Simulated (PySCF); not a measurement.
Calculation: PySCF 2.14.0 with TPSSh-D3(BJ)/def2-TZVPD // B3LYP-D3(BJ)/def2-TZVPD.

```python
import json, numpy as np
from pyscf import gto, dft
from fastk import lowrank_exchange
atoms = """
C      0.986445    -0.039762     0.048095
Si    -0.886054     0.035713    -0.043199
H      1.345568     0.356592     0.999555
H      1.438698     0.545818    -0.754341
H      1.339009    -1.068608    -0.044185
H     -1.495394    -0.761644     1.049400
H     -1.368599    -0.504066    -1.338048
H     -1.359671     1.435956     0.082721
"""
def scf(charge, spin, dm0=None):
    mol = gto.M(atom=atoms, basis='def2-tzvpd', ecp={}, charge=charge, spin=spin, verbose=4, max_memory=5040)
    mf = dft.KS(mol, xc='tpssh').density_fit(auxbasis="def2-universal-jkfit")
    mf.disp = 'd3bj'
    mf.grids.level = 3
    mf.conv_tol = 1e-8
    mf.max_cycle = 60
    mf.kernel(dm0)
    if not mf.converged:
        mf = mf.newton().run(mf.mo_coeff, mf.mo_occ).undo_soscf()
    return mf
mf = scf(0, 0)
lowrank_exchange(mf)  # same exchange matrices as the stock routine, built faster for response steps
e, occ = np.ravel(mf.mo_energy), np.ravel(mf.mo_occ)
ev = 27.211386245988
occupied, empty = np.sort(e[occ > 0]) * ev, np.sort(e[occ == 0]) * ev
print("highest occupied levels (eV):", np.round(occupied[-6:], 3))
print("lowest empty levels (eV):", np.round(empty[:6], 3))
res = dict(converged=bool(mf.converged), energy=mf.e_tot, dispersion=float(mf.get_dispersion()) if mf.do_disp() else 0.0, nlc=bool(mf.do_nlc()), nao=mf.mol.nao, cycles=mf.cycles,
           occupied=occupied[-8:].tolist(), empty=empty[:8].tolist(), dipole=mf.dip_moment().tolist(), s2=float(mf.spin_square()[0]),
           mulliken=mf.mulliken_pop(verbose=3)[1].tolist(), meta_lowdin=mf.mulliken_meta(verbose=3)[1].tolist())
mf.grids = dft.gen_grid.Grids(mf.mol).set(level=2).build()  # coarser grid for the response steps
res["stable_to_uks"] = bool(mf.stability(internal=False, external=True, return_status=True)[3])
for singlet, n in ((True, 6), (False, 3)):
    td = mf.TDA(); td.singlet = singlet; td.nstates = n; td.conv_tol = 1e-4; td.kernel(); td.analyze(verbose=3)
    res["singlets" if singlet else "triplets"] = dict(e=(td.e * ev).tolist(), converged=np.ravel(td.converged).tolist(), f=td.oscillator_strength().tolist() if singlet else None)
json.dump(res, open("result.json", "w"))
```

Output (fastk is a local helper that only speeds up exchange builds; the second block of atomic charges is the meta-Löwdin one):

```
nuclear repulsion = 62.813070556105
number of shells = 58
number of NR pGTOs = 187
number of NR cGTOs = 134
basis = def2-tzvpd
ecp = {}

******** <class 'pyscf.df.df_jk.DFRKS'> ********
method = DFRKS
initial guess = minao
damping factor = 0
level_shift factor = 0
DIIS = <class 'pyscf.scf.diis.CDIIS'>
diis_start_cycle = 1
diis_space = 8
diis_damp = 0
SCF conv_tol = 1e-08
SCF conv_tol_grad = None
SCF max_cycles = 60
direct_scf = False
XC library pyscf.dft.libxc version 7.1.2
    S. Lehtola, C. Steigemann, M. J. T. Oliveira, and M. A. L. Marques,  SoftwareX 7, 1–5 (2018)
XC functionals = tpssh
    V. N. Staroverov, G. E. Scuseria, J. Tao, and J. P. Perdew,  J. Chem. Phys. 119, 12129 (2003)
radial grids:
    Treutler-Ahlrichs [JCP 102, 346 (1995); DOI:10.1063/1.469408] (M4) radial grids

becke partition: Becke, JCP 88, 2547 (1988); DOI:10.1063/1.454033
grids dens level: 3
symmetrized grids: False
small_rho_cutoff = 0
Initial guess from minao.
tot grids = 92152
******** <class 'pyscf.df.df.DF'> ********
auxbasis = def2-universal-jkfit
Calc dispersion correction with DFTD3.
Parameters: xc=tpssh, version=d3bj, atm=False
init E= -331.010080818311
  HOMO = -0.363551510046105  LUMO = -0.032626692693551  gap/eV = 9.00492
cycle= 1 E= -331.233765523746  delta_E= -0.224  |g|= 0.36  |ddm|= 2.01
  HOMO = -0.254195712502916  LUMO = 0.01039423994763  gap/eV = 7.19986
cycle= 2 E= -331.214601298992  delta_E= 0.0192  |g|= 0.435  |ddm|= 0.522
  HOMO = -0.317038513078933  LUMO = -0.00121906482149114  gap/eV = 8.59388
cycle= 3 E= -331.265045560136  delta_E= -0.0504  |g|= 0.0321  |ddm|= 0.323
  HOMO = -0.312748754555834  LUMO = -0.000885690248158211  gap/eV = 8.48623
cycle= 4 E= -331.265357431085  delta_E= -0.000312  |g|= 0.0076  |ddm|= 0.0429
  HOMO = -0.313803014251095  LUMO = -0.00106257565034259  gap/eV = 8.51010
cycle= 5 E= -331.265372185516  delta_E= -1.48e-05  |g|= 0.00106  |ddm|= 0.00842
  HOMO = -0.313618566637329  LUMO = -0.000994590081141904  gap/eV = 8.50693
cycle= 6 E= -331.265372532167  delta_E= -3.47e-07  |g|= 0.000339  |ddm|= 0.00178
  HOMO = -0.313658483605249  LUMO = -0.00100600702457314  gap/eV = 8.50771
cycle= 7 E= -331.26537256929  delta_E= -3.71e-08  |g|= 3.81e-05  |ddm|= 0.000442
  HOMO = -0.313656395739373  LUMO = -0.00100479202486032  gap/eV = 8.50768
cycle= 8 E= -331.2653725697  delta_E= -4.1e-10  |g|= 7.57e-06  |ddm|= 6.81e-05
  HOMO = -0.313656366751329  LUMO = -0.00100498919541934  gap/eV = 8.50768
Extra cycle  E= -331.265372569707  delta_E= -6.82e-12  |g|= 4.09e-06  |ddm|= 1.45e-05
converged SCF energy = -331.265372569707
highest occupied levels (eV): [-13.679 -10.841 -10.841  -8.81   -8.81   -8.535]
lowest empty levels (eV): [-0.027  0.561  1.06   1.06   1.583  1.945]
Calc dispersion correction with DFTD3.
Parameters: xc=tpssh, version=d3bj, atm=False
Dipole moment(X, Y, Z, Debye):  0.77353, -0.03117,  0.03773
 ** Mulliken atomic charges  **
charge of    0C =     -0.69797
charge of    1Si =     -0.06360
charge of    2H =      0.23461
charge of    3H =      0.23462
charge of    4H =      0.23461
charge of    5H =      0.01924
charge of    6H =      0.01924
charge of    7H =      0.01924
 ** Mulliken atomic charges  **
charge of    0C =     -0.57625
charge of    1Si =      0.53544
charge of    2H =      0.12455
charge of    3H =      0.12455
charge of    4H =      0.12455
charge of    5H =     -0.11095
charge of    6H =     -0.11095
charge of    7H =     -0.11095
tot grids = 55368
rhf_real2complex: lowest eigs of H = [0.2921959  0.30329449 0.30330044]
<class 'pyscf.df.df_jk.DFRKS'> wavefunction is stable in the real -> complex stability analysis
rhf_external: lowest eigs of H = [0.26132857 0.2664719  0.26651076]
<class 'pyscf.df.df_jk.DFRKS'> wavefunction is stable in the RHF/RKS -> UHF/UKS stability analysis

******** <class 'pyscf.tdscf.rks.TDA'> for <class 'pyscf.df.df_jk.DFRKS'> ********
nstates = 6 singlet
deg_eia_thresh = 1.000e-03
wfnsym = None
conv_tol = 0.0001
eigh lindep = 1e-12
eigh level_shift = 0
eigh max_cycle = 100

Excitation energies (eV)
[8.12736272 8.29468236 8.2946982  8.76906186 8.91509748 8.91511375]

** Singlet excitation energies and oscillator strengths **
Excited State   1:      8.12736 eV    152.55 nm  f=0.0969
Excited State   2:      8.29468 eV    149.47 nm  f=0.0104
Excited State   3:      8.29470 eV    149.47 nm  f=0.0104
Excited State   4:      8.76906 eV    141.39 nm  f=0.2172
Excited State   5:      8.91510 eV    139.07 nm  f=0.0923
Excited State   6:      8.91511 eV    139.07 nm  f=0.0923

******** <class 'pyscf.tdscf.rks.TDA'> for <class 'pyscf.df.df_jk.DFRKS'> ********
nstates = 3 triplet
deg_eia_thresh = 1.000e-03
wfnsym = None
conv_tol = 0.0001
eigh lindep = 1e-12
eigh level_shift = 0
eigh max_cycle = 100

Excitation energies (eV)
[7.66987651 7.96562419 7.96566203]

** Triplet excitation energies and oscillator strengths **
Excited State   1:      7.66988 eV    161.65 nm  f=0.0000
Excited State   2:      7.96562 eV    155.65 nm  f=0.0000
Excited State   3:      7.96566 eV    155.65 nm  f=0.0000
```

Cost: about 5 core-minutes (a rough figure).
